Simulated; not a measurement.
System: spinel CdIn2S4. Method: PBE-D4 (PAW).

Numerical settings: plane-wave cutoff 520 eV, 6×6×6 k mesh, Fermi–Dirac smearing 0.01 eV, scalar-relativistic PAW data made under PBE.

Shape and atoms are relaxed at each volume.

Pressure at four volumes; x = ln(V/23.047 Å³). One pressure is withheld.

```
V (Å³/atom)        x  P (GPa)
-----------  -------  -------
22.125       -0.0408     3.16
23.047        0.0000    -0.01
23.508        0.0198    -1.34
23.969        0.0392        ?
```

### Question
Pass a parabola P(x) through the three rows shown, estimate the bulk modulus and its pressure derivative near zero pressure, and predict the withheld pressure.

### Answer
Slopes between the rows: (-0.01 − (3.16))/(0.0000 − (-0.0408)) = -77.70 and (-1.34 − (-0.01))/(0.0198 − (0.0000)) = -67.17 GPa. Their difference over the span 0.0606 is c = 10.53/0.0606 = 173.8 GPa, so P(x) = 3.16 + (-77.70)(x − (-0.0408)) + 173.8 (x − (-0.0408))(x − (0.0000)). At the middle row B = −dP/dx = −[-77.70 + 173.8 × 0.0408] = 70.6 GPa, and B′ = dB/dP = 2c/B = 4.9. At x = 0.0392 the parabola gives -2.51 GPa; the run gives -2.53 GPa. The Birch–Murnaghan fit to the energies at all volumes has B0 = 70.5 GPa and B′ = 4.8.

Measured, for comparison: bulk modulus 78 GPa (temperature not stated, not corrected to a static lattice, high-pressure X-ray diffraction (their note d); as tabulated in Krasnenko and Brik (2014), arXiv:1310.3228). Computed (rounded) less measured: bulk modulus -10 %.

Note: the bulk modulus comes from volumes at which shape and atoms were relaxed.

Spin–orbit coupling is not included.

The program is an electronic-structure code.
